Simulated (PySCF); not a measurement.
# BLYP/cc-pVTZ run of OF2 (oxygen difluoride)

What is the vertical ionisation energy of OF2 (oxygen difluoride) at BLYP/cc-pVTZ? 

The calculation is run with PySCF 2.14.0.

1 further run of the same task is left out (set aside as unsound or not needed).

**The experiment to reproduce.**

From NIST CCCBDB, for the gas: dipole moment 0.3 D.

How close the calculation comes is told below.

**1. The molecule**

OF2 has 3 atoms, charge 0, and is taken as a singlet. As SMILES, `FOF`. The shape is that of a PBE0-D4/def2-TZVP optimisation.

Bond lengths: F1–O2 1.381 Å, O2–F3 1.381 Å. Angles: F1–O2–F3 103.9°.

**2. The energy at BLYP/cc-pVTZ**

mol.xyz reads:

```xyz
3

F      0.953290    -0.339960     0.488270
O      0.000520     0.563910     0.062040
F     -0.953810    -0.223960    -0.550310
```

run.py reads:

```python
from pyscf import gto, dft

mol = gto.M(
    atom='mol.xyz',
    basis='cc-pvtz',
    spin=0,
    max_memory=1860,
    verbose=4,
)

mf = dft.RKS(mol)
mf.xc = 'blyp'
mf.conv_tol = 1e-10
mf.grids.level = 5
mf.kernel()
if not mf.converged:
    mf = mf.newton().run(mf.mo_coeff, mf.mo_occ)

energy = mf.e_tot
print(f'total energy: {energy:.8f} hartree')
```

Started as:

```console
$ OMP_NUM_THREADS=1 python run.py
```

The program printed:

```text
PySCF version 2.14.0

[INPUT] num. atoms = 3
[INPUT] num. electrons = 26
[INPUT] charge = 0
[INPUT] spin (= nelec alpha-beta = 2S) = 0
[INPUT] symmetry False subgroup None
[INPUT] Mole.unit = angstrom
[INPUT] Symbol           X                Y                Z      unit          X                Y                Z       unit  Magmom
[INPUT]  1 F      0.953290000000  -0.339960000000   0.488270000000 AA    1.801457017287  -0.642431293307   0.922696574841 Bohr   0.0
[INPUT]  2 O      0.000520000000   0.563910000000   0.062040000000 AA    0.000982657585   1.065635458903   0.117238608768 Bohr   0.0
[INPUT]  3 F     -0.953810000000  -0.223960000000  -0.550310000000 AA   -1.802439674871  -0.423223062858  -1.039935183609 Bohr   0.0

nuclear repulsion = 74.8993263643991
number of shells = 27
number of NR pGTOs = 126
number of NR cGTOs = 90
basis = cc-pvtz
ecp = {}

******** <class 'pyscf.dft.rks.RKS'> ********
method = RKS
initial guess = minao
damping factor = 0
level_shift factor = 0
DIIS = <class 'pyscf.scf.diis.CDIIS'>
diis_start_cycle = 1
diis_space = 8
diis_damp = 0
SCF conv_tol = 1e-10
SCF conv_tol_grad = None
SCF max_cycles = 50
direct_scf = True
direct_scf_tol = 1e-13
XC library pyscf.dft.libxc version 7.0.0
    S. Lehtola, C. Steigemann, M. J.T. Oliveira, and M. A.L. Marques.,  SoftwareX 7, 1–5 (2018)
XC functionals = blyp
    A. D. Becke.,  Phys. Rev. A 38, 3098 (1988)
    C. Lee, W. Yang, and R. G. Parr.,  Phys. Rev. B 37, 785 (1988)
    B. Miehlich, A. Savin, H. Stoll, and H. Preuss.,  Chem. Phys. Lett. 157, 200 (1989)
radial grids:
    Treutler-Ahlrichs [JCP 102, 346 (1995); DOI:10.1063/1.469408] (M4) radial grids

becke partition: Becke, JCP 88, 2547 (1988); DOI:10.1063/1.454033
pruning grids: <function nwchem_prune>
grids dens level: 5
symmetrized grids: False
atomic radii adjust function: <function treutler_atomic_radii_adjust>
small_rho_cutoff = 0
Set gradient conv threshold to 1e-05
Initial guess from minao.
tot grids = 130736
init E= -275.069870262845
  HOMO = -0.282059402730011  LUMO = -0.102338462668586  gap/eV = 4.89046
cycle= 1 E= -274.730596241508  delta_E= 0.339  |g|= 0.52  |ddm|= 1.51
  HOMO = -0.272655935560392  LUMO = -0.139296858043673  gap/eV = 3.62889
cycle= 2 E= -274.528091058975  delta_E= 0.203  |g|= 1.27  |ddm|= 0.603
  HOMO = -0.252291250989288  LUMO = -0.118162886917331  gap/eV = 3.64982
cycle= 3 E= -274.759017239882  delta_E= -0.231  |g|= 0.227  |ddm|= 0.539
  HOMO = -0.266599862050429  LUMO = -0.123479852489389  gap/eV = 3.89449
cycle= 4 E= -274.767508156339  delta_E= -0.00849  |g|= 0.0249  |ddm|= 0.122
  HOMO = -0.26488725426994  LUMO = -0.122281280703541  gap/eV = 3.88051
cycle= 5 E= -274.767609753108  delta_E= -0.000102  |g|= 0.00173  |ddm|= 0.0117
  HOMO = -0.265153260289368  LUMO = -0.122629738522001  gap/eV = 3.87826
cycle= 6 E= -274.767610093376  delta_E= -3.4e-07  |g|= 0.000728  |ddm|= 0.00114
  HOMO = -0.265029943001487  LUMO = -0.122496646192966  gap/eV = 3.87853
cycle= 7 E= -274.767610167074  delta_E= -7.37e-08  |g|= 0.000145  |ddm|= 0.00039
  HOMO = -0.265044143547883  LUMO = -0.122515049408033  gap/eV = 3.87841
cycle= 8 E= -274.767610167756  delta_E= -6.82e-10  |g|= 0.000121  |ddm|= 0.000109
  HOMO = -0.26504524722761  LUMO = -0.122516473539159  gap/eV = 3.87841
cycle= 9 E= -274.767610170087  delta_E= -2.33e-09  |g|= 1.06e-05  |ddm|= 6e-05
  HOMO = -0.265044579144902  LUMO = -0.122515772311512  gap/eV = 3.87841
cycle= 10 E= -274.767610170104  delta_E= -1.66e-11  |g|= 7.63e-07  |ddm|= 4.98e-06
  HOMO = -0.265044601398699  LUMO = -0.122515829707327  gap/eV = 3.87841
Extra cycle  E= -274.767610170106  delta_E= -2.56e-12  |g|= 5.25e-07  |ddm|= 5.34e-07
converged SCF energy = -274.767610170106
total energy: -274.76761017 hartree
```

Wall time 8.4 s (1 thread of Arm Neoverse V1, shared host); peak memory 0.43 GiB.

**3. The doublet cation at the same level**

run.py reads:

```python
from pyscf import gto, dft

molecule = gto.Mole()
molecule.atom = [
    ('F', (0.953290, -0.339960, 0.488270)),
    ('O', (0.000520, 0.563910, 0.062040)),
    ('F', (-0.953810, -0.223960, -0.550310)),
]
molecule.basis = 'cc-pvtz'
molecule.verbose = 3
molecule.charge = 1
molecule.max_memory = 1860
molecule.spin = 1
molecule.build()

ks = dft.UKS(molecule)
ks.xc = 'blyp'
ks.conv_tol = 1e-10
ks.grids.level = 5
ks.kernel()
if not ks.converged:
    ks = ks.newton().run(ks.mo_coeff, ks.mo_occ)

e_final = ks.e_tot
print('E = %.10f Eh' % e_final)
```

Started as:

```console
$ OMP_NUM_THREADS=1 python run.py
```

The program printed:

```text
converged SCF energy = -274.311989055873  <S^2> = 0.75169221  2S+1 = 2.0016915
E = -274.3119890559 Eh
```

Wall time 16 s (1 thread of Arm Neoverse V1, shared host); peak memory 0.44 GiB.

**4. What came out**

Level: BLYP/cc-pVTZ.

| quantity | value |
| --- | --- |
| singlet OF2: total energy | -274.76761 Eh |
| singlet OF2: dipole moment | 0.22 D |
| singlet OF2: HOMO energy | -7.21 eV |
| singlet OF2: LUMO energy | -3.33 eV |
| singlet OF2: HOMO–LUMO gap | 3.88 eV |
| doublet cation: total energy | -274.31199 Eh |
| doublet cation: HOMO energy (highest over α and β) | -19.25 eV |
| doublet cation: LUMO energy (lowest over α and β) | -17.59 eV |
| doublet cation: ⟨S²⟩ | 0.752 |
| vertical ionisation energy (to the doublet cation) | 12.398 eV |

In words: The vertical ionisation energy comes to 12.40 eV (1196 kJ/mol). The negative HOMO energy of the first species, 7.21 eV, lies 5.19 eV below that difference. At BLYP/cc-pVTZ: Experiment gives 0.30 D for the dipole moment (NIST CCCBDB), so the computed value is 0.08 D (28 %) too low. Mulliken charges (doublet cation) run from +0.25 on F1 to +0.50 on O2; they depend strongly on the basis.
